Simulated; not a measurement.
In the unnamed program at the r²SCAN level (PAW), ZrCl₂ in the trigonal phase (R3m; Zr on 3a, Cl on 3a, Cl on 3a) relaxes to a = 3.405 Å, c = 20.223 Å. Zr has 6 nearest neighbours from 2.61 Å (trigonal prismatic); Cl on 3a has 3 nearest neighbours from 2.61 Å (trigonal pyramidal); Cl on 3a has 3 nearest neighbours from 2.61 Å (trigonal pyramidal). Against the elements it lies at -1894 meV/atom, with no fitted shifts.

It is gapped at this level: 1.04 eV (indirect).

Measured, for comparison: ΔH_f (eV/atom) -1.49 [room temperature; 298 K; sources disagree; as given in Amanda Wang, Ryan Kingsbury, Matthew McDermott et al., Scientific Reports (2021), doi:10.1038/s41598-021-94550-5] against -1.89. The calculation is for a static lattice.

The workflow started from a Materials Project entry (that database holds measured and hypothetical structures alike); the Crystallography Open Database files this formula in space group No. 160, but the cells were not matched. Whether it is the stable phase at ambient conditions was not checked. Symmetry was held in the r²SCAN relaxation; whether a distortion lowers the energy is not shown. The run is not spin-polarised. A crystal of weakly bound layers computed without a dispersion correction: the cell and the soft elastic constants depend strongly on that. The references are the lowest solids computed at this level, not always the standard phases (solids in place of the gases). Scalar-relativistic: spin–orbit coupling is off unless named, which matters more the heavier the elements.

Potentials: the later of the program's two PAW sets.
